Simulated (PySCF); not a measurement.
# HBS (SMILES B=S): BLYP/def2-TZVPPD

Aim: the energy change on altering one bond length of HBS at BLYP/def2-TZVPPD, from 2 runs. 

The calculation is run with PySCF 2.14.0.

1 further run of the same task is left out (set aside as unsound or not needed).

**Experimental background.**

From NIST CCCBDB, for the gas: dipole moment 1.3 D.

The results are compared with them further down.

### 1 Starting point

HBS: 3 atoms, total charge 0, spin state singlet. SMILES: `B=S`. The shape is that of a PBE0-D4/def2-TZVP optimisation.

Bond lengths: B1–S2 1.598 Å, B1–H3 1.175 Å. Angles: S2–B1–H3 180.0°.

### 2 The energy at BLYP/def2-TZVPPD

File job.py:

```python
from pyscf import gto, dft

mol = gto.M(
    atom='''
B       -0.038660      -0.014560       0.134750
S        0.399170       0.147640      -1.393290
H       -0.360510      -0.133080       1.258530
''',
    charge=0,
    basis='def2-tzvppd',
    verbose=3,
    max_memory=1860,
)

mf = dft.RKS(mol, xc='blyp')
mf.conv_tol = 1e-10
mf.grids.level = 5
mf.kernel()
if not mf.converged:
    mf = mf.newton().run(mf.mo_coeff, mf.mo_occ)

energy = mf.e_tot
print('E = %.10f Eh' % energy)
```

Command:

```bash
$ OMP_NUM_THREADS=1 python job.py
```

The program printed:

```text
converged SCF energy = -423.662349784811
E = -423.6623497848 Eh
```

Run time: 6 s. Hardware: 1 thread of Intel Xeon Platinum 8488C (Sapphire Rapids), shared host; peak memory 0.51 GiB.

### 3 The distorted shape

File run.py:

```python
from pyscf import gto, dft

system = gto.M(
    atom='''
B        0.009618       0.003218      -0.033820
S        0.447448       0.165418      -1.561860
H       -0.360510      -0.133080       1.258530
''',
    max_memory=1860,
    verbose=3,
    basis='def2-tzvppd',
    spin=0,
    charge=0,
)

myscf = dft.RKS(system, xc='blyp')
myscf.grids.level = 5
myscf.conv_tol = 1e-10
myscf.kernel()
if not myscf.converged:
    myscf = myscf.newton().run(myscf.mo_coeff, myscf.mo_occ)

etot = myscf.e_tot
print('E = %.10f Eh' % etot)
```

Command:

```bash
$ OMP_NUM_THREADS=1 python run.py
```

The program printed:

```text
converged SCF energy = -423.651027466607
E = -423.6510274666 Eh
```

Run time: 6 s. Hardware: 1 thread of Intel Xeon Platinum 8488C (Sapphire Rapids), shared host; peak memory 0.51 GiB.

### 4 Outcome

Level: BLYP/def2-TZVPPD.

| quantity | value |
| --- | --- |
| first shape: total energy | -423.66235 Eh |
| first shape: dipole moment | 1.23 D |
| first shape: HOMO energy | -7.23 eV |
| first shape: LUMO energy | -2.03 eV |
| first shape: HOMO–LUMO gap | 5.20 eV |
| distorted shape: total energy | -423.65103 Eh |
| distorted shape: dipole moment | 1.15 D |
| distorted shape: HOMO energy | -7.27 eV |
| distorted shape: LUMO energy | -2.04 eV |
| distorted shape: HOMO–LUMO gap | 5.22 eV |
| energy change with the B1–H3 bond stretched from 1.175 to 1.351 Å | 0.308 eV |

**Reading.** With the B1–H3 bond stretched from 1.175 to 1.351 Å the energy rises by 0.31 eV (29.7 kJ/mol). The first shape isn't relaxed at this level, so the change isn't measured from a minimum. Experiment gives 1.30 D for the dipole moment (NIST CCCBDB), so the computed value is 0.07 D (5 %) too low. Mulliken charges (distorted shape) run from -0.24 on S2 to +0.23 on B1; in a basis this large or diffuse they mean little.
